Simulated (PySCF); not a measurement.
**CAM-B3LYP/cc-pVTZ run of N2O (nitrous oxide)**

What is the vertical ionisation energy of N2O (nitrous oxide) at CAM-B3LYP/cc-pVTZ? Input form: a Python script.

The calculation is run with PySCF 2.14.0.

1 further run of the same task is left out (set aside as unsound or not needed).

**Experimental background.**

From NIST CCCBDB, for the gas: dipole moment 0.17 D.

How close the calculation comes is told below.

### 1 The system as given

N2O has 3 atoms, charge 0, and is taken as a singlet. SMILES: `N#[N+][O-]`. Geometry: relaxed at PBE0-D4/def2-TZVP.

Bond lengths: N1–N2 1.118 Å, N2–O3 1.174 Å. Angles: N1–N2–O3 180.0°.

### 2 The energy at CAM-B3LYP/cc-pVTZ

job.py

```python
from pyscf import gto, dft

mol = gto.M(
    atom='N -0.511700 1.001300 -0.167900; N -0.008400 0.016500 -0.002800; O 0.520100 -1.017800 0.170700',
    spin=0,
    max_memory=1860,
    basis='cc-pvtz',
    verbose=4,
)

myscf = dft.RKS(mol)
myscf.xc = 'cam-b3lyp'
myscf.conv_tol = 1e-10
myscf.grids.level = 5
myscf.kernel()
if not myscf.converged:
    myscf = myscf.newton().run(myscf.mo_coeff, myscf.mo_occ)

energy = myscf.e_tot
print('Final energy', energy)
```

Run with:

```sh
OMP_NUM_THREADS=1 python job.py
```

The program printed:

```text
PySCF version 2.14.0

[INPUT] num. atoms = 3
[INPUT] num. electrons = 22
[INPUT] charge = 0
[INPUT] spin (= nelec alpha-beta = 2S) = 0
[INPUT] symmetry False subgroup None
[INPUT] Mole.unit = angstrom
[INPUT] Symbol           X                Y                Z      unit          X                Y                Z       unit  Magmom
[INPUT]  1 N     -0.511700000000   1.001300000000  -0.167900000000 AA   -0.966972857940   1.892182768527  -0.317285016314 Bohr   0.0
[INPUT]  2 N     -0.008400000000   0.016500000000  -0.002800000000 AA   -0.015873699446   0.031180481055  -0.005291233149 Bohr   0.0
[INPUT]  3 O      0.520100000000  -1.017800000000   0.170700000000 AA    0.982846557386  -1.923363249582   0.322576249463 Bohr   0.0

nuclear repulsion = 61.3478617589491
number of shells = 27
number of NR pGTOs = 126
number of NR cGTOs = 90
basis = cc-pvtz
ecp = {}

******** <class 'pyscf.dft.rks.RKS'> ********
method = RKS
initial guess = minao
damping factor = 0
level_shift factor = 0
DIIS = <class 'pyscf.scf.diis.CDIIS'>
diis_start_cycle = 1
diis_space = 8
diis_damp = 0
SCF conv_tol = 1e-10
SCF conv_tol_grad = None
SCF max_cycles = 50
direct_scf = True
direct_scf_tol = 1e-13
XC library pyscf.dft.libxc version 7.0.0
    S. Lehtola, C. Steigemann, M. J.T. Oliveira, and M. A.L. Marques.,  SoftwareX 7, 1–5 (2018)
XC functionals = cam-b3lyp
    T. Yanai, D. P. Tew, and N. C. Handy.,  Chem. Phys. Lett. 393, 51 (2004)
radial grids:
    Treutler-Ahlrichs [JCP 102, 346 (1995); DOI:10.1063/1.469408] (M4) radial grids

becke partition: Becke, JCP 88, 2547 (1988); DOI:10.1063/1.454033
pruning grids: <function nwchem_prune>
grids dens level: 5
symmetrized grids: False
atomic radii adjust function: <function treutler_atomic_radii_adjust>
small_rho_cutoff = 0
Set gradient conv threshold to 1e-05
Initial guess from minao.
tot grids = 127208
init E= -185.275984388586
  HOMO = -0.350746640256131  LUMO = 0.0128419994000821  gap/eV = 9.89375
cycle= 1 E= -184.547615232143  delta_E= 0.728  |g|= 0.813  |ddm|= 1.67
  HOMO = -0.376058720598706  LUMO = -0.0195226102494399  gap/eV = 9.70184
cycle= 2 E= -184.376760276303  delta_E= 0.171  |g|= 1.34  |ddm|= 0.856
  HOMO = -0.420461290411863  LUMO = 0.0321658170810978  gap/eV = 12.31661
cycle= 3 E= -184.656468449688  delta_E= -0.28  |g|= 0.205  |ddm|= 0.552
  HOMO = -0.409246533554192  LUMO = 0.0368614761599364  gap/eV = 12.13922
cycle= 4 E= -184.662654286989  delta_E= -0.00619  |g|= 0.0972  |ddm|= 0.131
  HOMO = -0.40857366917552  LUMO = 0.0411531513992549  gap/eV = 12.23769
cycle= 5 E= -184.664363943331  delta_E= -0.00171  |g|= 0.00643  |ddm|= 0.0425
  HOMO = -0.410092322067948  LUMO = 0.0401721732657861  gap/eV = 12.25232
cycle= 6 E= -184.66437066765  delta_E= -6.72e-06  |g|= 0.00168  |ddm|= 0.00406
  HOMO = -0.4097704411761  LUMO = 0.040599385503511  gap/eV = 12.25519
cycle= 7 E= -184.664371303628  delta_E= -6.36e-07  |g|= 0.000387  |ddm|= 0.00147
  HOMO = -0.409812463130476  LUMO = 0.040529814413319  gap/eV = 12.25444
cycle= 8 E= -184.664371336968  delta_E= -3.33e-08  |g|= 0.000122  |ddm|= 0.000348
  HOMO = -0.409806108980306  LUMO = 0.0405284392148818  gap/eV = 12.25423
cycle= 9 E= -184.664371340026  delta_E= -3.06e-09  |g|= 6.14e-06  |ddm|= 9.37e-05
  HOMO = -0.409806314241897  LUMO = 0.040528620201699  gap/eV = 12.25424
cycle= 10 E= -184.66437134004  delta_E= -1.47e-11  |g|= 8.16e-07  |ddm|= 1.12e-05
  HOMO = -0.409806340439078  LUMO = 0.0405286404772474  gap/eV = 12.25424
Extra cycle  E= -184.664371340041  delta_E= -7.11e-13  |g|= 9.56e-07  |ddm|= 1.69e-06
converged SCF energy = -184.664371340041
Final energy -184.66437134004101
```

Wall time 6.6 s (1 thread of AMD EPYC 9B45 (Zen 5), shared host); peak memory 0.43 GiB.

### 3 The doublet cation at the same level

run.py

```python
from pyscf import gto, dft

mol = gto.Mole()
mol.atom = 'N -0.511700 1.001300 -0.167900; N -0.008400 0.016500 -0.002800; O 0.520100 -1.017800 0.170700'
mol.spin = 1
mol.basis = 'cc-pvtz'
mol.charge = 1
mol.verbose = 3
mol.max_memory = 1860
mol.build()

ks = dft.UKS(mol)
ks.xc = 'cam-b3lyp'
ks.grids.level = 5
ks.conv_tol = 1e-10
ks.kernel()
if not ks.converged:
    ks = ks.newton().run(ks.mo_coeff, ks.mo_occ)

e_tot = ks.e_tot
print('Final energy', e_tot)
```

Run with:

```sh
OMP_NUM_THREADS=1 python run.py
```

The program printed:

```text
WARN: HOMO -0.350746640256131 >= LUMO -0.35074664025613

converged SCF energy = -184.190591184831  <S^2> = 0.77466153  2S+1 = 2.0245113
Final energy -184.1905911848312
```

Wall time 11 s (1 thread of AMD EPYC 9B45 (Zen 5), shared host); peak memory 0.44 GiB.

### 4 Outcome

At CAM-B3LYP/cc-pVTZ:

| quantity | value |
| --- | --- |
| singlet N2O: total energy | -184.66437 Eh |
| singlet N2O: dipole moment | 0.08 D |
| singlet N2O: HOMO energy | -11.15 eV |
| singlet N2O: LUMO energy | 1.10 eV |
| singlet N2O: HOMO–LUMO gap | 12.25 eV |
| doublet cation: total energy | -184.19059 Eh |
| doublet cation: HOMO energy (highest over α and β) | -20.97 eV |
| doublet cation: LUMO energy (lowest over α and β) | -14.64 eV |
| doublet cation: ⟨S²⟩ | 0.775 |
| vertical ionisation energy (to the doublet cation) | 12.892 eV |

The vertical ionisation energy comes to 12.89 eV (297 kcal/mol). The negative HOMO energy of the first species, 11.15 eV, lies 1.74 eV below that difference. Mulliken charges (singlet N2O) run from -0.18 on O3 to +0.32 on N2; they depend strongly on the basis. At CAM-B3LYP/cc-pVTZ: Experiment gives 0.17 D for the dipole moment (NIST CCCBDB), so the computed value is 0.09 D (53 %) too low.
